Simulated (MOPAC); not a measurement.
A run for MOPAC: PM6 on C2H4 (SMILES C=C).

```
PM6 1SCF PRECISE CHARGE=0 THREADS=1
C2H4

C     -0.03225507 1     0.66755394 1     0.03665717 1
C     -0.07813684 1    -0.65584861 1     0.00335172 1
H      0.58370793 1     1.23466737 1    -0.65075066 1
H     -0.61179920 1     1.23759175 1     0.75271224 1
H     -0.69655315 1    -1.21954141 1     0.69125083 1
H      0.49840603 1    -1.22846040 1    -0.71310154 1
```

Program output:

```
*******************************************************************************
 **                                                                           **
 **                              MOPAC v23.2.5                                **
 **                                                                           **
 *******************************************************************************
 ** MOPAC's Digital Object Identifier: https://doi.org/10.5281/zenodo.6511958 **
 **                                                                           **
 ** Please cite the open-source release paper for use of this MOPAC version:  **
 ** J. E. Moussa and J. J. P. Stewart (2026)                                  **
 ** MOPAC: An open-source semiempirical molecular orbital program             **
 ** J. Open Source Softw., 11(119), 8025, https://doi.org/10.21105/joss.08025 **
 *******************************************************************************

                              PM6 CALCULATION RESULTS

 *******************************************************************************
 *  PM6        - The PM6 Hamiltonian to be used
 *
 *
 *
 *                 CHARGE ON SYSTEM = 0
 *
 *
 *
 *  PRECISE    - TIGHTER CRITERIA TO BE USED
 *  1SCF       - DO 1 SCF AND THEN STOP
 *  THREADS=1  - MULTI-THREADING NOT USED
 *  T=         - A TIME OF 172800.0 SECONDS REQUESTED
 *  DUMP=N     - RESTART FILE WRITTEN EVERY 7200.0 SECONDS REQUESTED
 *******************************************************************************
PM6 1SCF PRECISE CHARGE=0 THREADS=1
 C2H4

   ATOM   CHEMICAL          X               Y               Z
  NUMBER   SYMBOL      (ANGSTROMS)     (ANGSTROMS)     (ANGSTROMS)

     1       C         -0.03225507  *   0.66755394  *   0.03665717  *
     2       C         -0.07813684  *  -0.65584861  *   0.00335172  *
     3       H          0.58370793  *   1.23466737  *  -0.65075066  *
     4       H         -0.61179920  *   1.23759175  *   0.75271224  *
     5       H         -0.69655315  *  -1.21954141  *   0.69125083  *
     6       H          0.49840603  *  -1.22846040  *  -0.71310154  *



          CARTESIAN COORDINATES

    NO.       ATOM           X           Y           Z

     1         C         -0.0323      0.6676      0.0367
     2         C         -0.0781     -0.6558      0.0034
     3         H          0.5837      1.2347     -0.6508
     4         H         -0.6118      1.2376      0.7527
     5         H         -0.6966     -1.2195      0.6913
     6         H          0.4984     -1.2285     -0.7131

 General Reference for PM6:
 "Optimization of Parameters for Semiempirical Methods V: Modification of NDDO Approximations
 and Application to 70 Elements", J. J. P. Stewart, J. Mol. Mod., 13, 1173-1213 (2007)
 URL: https://link.springer.com/article/10.1007/s00894-007-0233-4

           Empirical Formula: C2 H4  =     6 atoms



      MOLECULAR POINT GROUP   :   D2h


      RHF CALCULATION, NO. OF DOUBLY OCCUPIED LEVELS = 6


 -------------------------------------------------------------------------------
 PM6 1SCF PRECISE CHARGE=0 THREADS=1
 C2H4



     1SCF WAS SPECIFIED, SO BFGS WAS NOT USED
     SCF FIELD WAS ACHIEVED


                              PM6 CALCULATION
                                                       MOPAC v23.2.5 Linux




          FINAL HEAT OF FORMATION =         16.11852 KCAL/MOL =      67.43989 KJ/MOL


          COSMO AREA              =         71.39 SQUARE ANGSTROMS
          COSMO VOLUME            =         53.10 CUBIC ANGSTROMS

          IONIZATION POTENTIAL    =         10.693204 EV
          HOMO LUMO ENERGIES (EV) =        -10.693  1.165
          NO. OF FILLED LEVELS    =          6
          MOLECULAR WEIGHT        =         28.0536         POINT GROUP:  D2h

          MOLECULAR DIMENSIONS (Angstroms)

            Atom       Atom       Distance
            H     5    H     3     3.07623
            H     6    H     4     2.95174
            H     4    C     1     0.00127


          SCF CALCULATIONS        =          1





   ATOM   CHEMICAL          X               Y               Z
  NUMBER   SYMBOL      (ANGSTROMS)     (ANGSTROMS)     (ANGSTROMS)

     1       C         -0.03225507  *   0.66755394  *   0.03665717  *
     2       C         -0.07813684  *  -0.65584861  *   0.00335172  *
     3       H          0.58370793  *   1.23466737  *  -0.65075066  *
     4       H         -0.61179920  *   1.23759175  *   0.75271224  *
     5       H         -0.69655315  *  -1.21954141  *   0.69125083  *
     6       H          0.49840603  *  -1.22846040  *  -0.71310154  *

                             CARTESIAN COORDINATES

   1    C       -0.032255070     0.667553940     0.036657170
   2    C       -0.078136840    -0.655848610     0.003351720
   3    H        0.583707930     1.234667370    -0.650750660
   4    H       -0.611799200     1.237591750     0.752712240
   5    H       -0.696553150    -1.219541410     0.691250830
   6    H        0.498406030    -1.228460400    -0.713101540


           Empirical Formula: C2 H4  =     6 atoms



      MOLECULAR POINT GROUP   :   D2h


                  EIGENVALUES
 -26.95679 -20.41033 -16.20652 -14.27409 -12.13297 -10.69320   1.16478   5.53018
   5.64721   6.35143   6.41899   6.53507


              NET ATOMIC CHARGES AND DIPOLE CONTRIBUTIONS

  ATOM NO.   TYPE          CHARGE      No. of ELECS.   s-Pop       p-Pop
    1          C          -0.289381        4.2894     1.11904     3.17034
    2          C          -0.289303        4.2893     1.11904     3.17026
    3          H           0.144738        0.8553     0.85526
    4          H           0.144590        0.8554     0.85541
    5          H           0.144610        0.8554     0.85539
    6          H           0.144746        0.8553     0.85525
 DIPOLE           X         Y         Z       TOTAL
 POINT-CHG.    -0.003     0.000    -0.001     0.003
 HYBRID        -0.001     0.000     0.000     0.001
 SUM           -0.004     0.000    -0.001     0.004


          ATOMIC ORBITAL ELECTRON POPULATIONS

     Atom    s        px        py        pz
    1  C   1.11904   1.05553   1.03822   1.07659
    2  C   1.11904   1.05549   1.03826   1.07651
    3  H   0.85526
    4  H   0.85541
    5  H   0.85539
    6  H   0.85525

 **********************
 *                    *
 * JOB ENDED NORMALLY *
 *                    *
 **********************




 == MOPAC DONE ==
```

The run finished.

Cost: very roughly 0.03 core-seconds.
